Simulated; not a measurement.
GdN (rock salt): measured values beside static-lattice DFT from the program (plane waves, PAW), each functional on its own relaxed cell.

Basis and source of the measured values:
- a, V: temperature not stated; as given in F. Natali, B.J. Ruck, N.O.V. Plank et al., Progress in Materials Science (2013), arXiv:1208.2410
- B₀: temperature not stated; as given in K Doll, Journal of Physics Condensed Matter (2008), arXiv:0801.3152

| quantity | measured | PBE | PBEsol | r²SCAN |
|---|---|---|---|---|
| a (Å) | 4.974 | 4.984 | 4.923 | 4.974 |
| V (Å³/atom) | 15.38 | 15.47 | 14.91 | 15.38 |
| B₀ (GPa) | 192 | 147 | 159 | 158 |

Where the basis is not the static lattice, differences also hold thermal and zero-point effects, which the calculations leave out.

The 4f shell is in the valence, and the state reached may lie above the lowest one. Spin orders computed, not proven ground states: GdN, rock salt with PBE ferromagnetic; GdN, rock salt with PBEsol ferromagnetic; GdN, rock salt with r²SCAN ferromagnetic. All cells were relaxed under the symmetry of their starts (and spin orders); stability against distortions was not tested throughout. No Hubbard U is applied. Scalar-relativistic: spin–orbit coupling is off unless named, which matters more the heavier the elements.

Potentials: the later of the program's two PAW sets.

The program is a plane-wave DFT code.
